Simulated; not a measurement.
Rock-salt RbF, treated with r²SCAN+rVV10 (PAW).

Numerical settings: plane-wave cutoff 560 eV, 10×10×10 k mesh, Fermi–Dirac smearing 0.01 eV, scalar-relativistic PAW data made under PBE.

Results at a series of volumes:

```tsv
V (Å³/atom)	E − E_lowest (meV/atom)
20.501	9.13
20.937	3.89
21.373	0.93
21.810	0.00
22.246	0.87
22.682	3.32
23.118	7.19
```

Fit the third-order Birch–Murnaghan equation and give B0 and B′.

V0 = 21.808 Å³/atom, B0 = 32.9 GPa, B′ = 5.1 (fit to the energies at full precision).

Measured, for comparison: bulk modulus 30.1 GPa (4 K, zero-point motion not removed; as tabulated in Doll and Stoll (1998), arXiv:cond-mat/9801031). Computed (rounded) less measured: bulk modulus +9 %.

Computed values are for the static lattice.

It cost roughly 50 core-seconds of CPU time.

The program is a quantum-chemistry and plane-wave code.
